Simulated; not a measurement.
According to plane-wave PAW PBE, MgBr₂ in the CdI2 type structure (P-3m1) relaxes to a = 3.883 Å, c = 7.272 Å. Mg has 6 nearest neighbours from 2.70 Å (octahedral); Br has 3 nearest neighbours from 2.70 Å (trigonal pyramidal). Against the elements it lies at -1.51 eV/atom, with no fitted shifts.

It is gapped at this level: 4.47 eV (direct). The valence maximum lies at Γ and the conduction minimum at Γ.

Measured, for comparison: ΔH_f (eV/atom) -1.81 [room temperature; 298 K; as given in Amanda Wang, Ryan Kingsbury, Matthew McDermott et al., Scientific Reports (2021), doi:10.1038/s41598-021-94550-5] against -1.51. The calculation is for a static lattice.

The workflow started from a Materials Project entry (that database holds measured and hypothetical structures alike); the Crystallography Open Database files this formula in space group No. 164, but the cells were not matched. Whether it is the stable phase at ambient conditions was not checked. The PBE relaxation kept the symmetry of its start; its stability against distortions is not shown here. The volume lies over 15 % above that of the usual cell of this phase: another minimum, or an error of the functional. A crystal of weakly bound layers computed without a dispersion correction: the cell and the soft elastic constants depend strongly on that. The references are the lowest solids computed at this level, not always the standard phases. Scalar-relativistic: spin–orbit coupling is off unless named, which matters more the heavier the elements.

Potentials: the later of the program's two PAW sets.
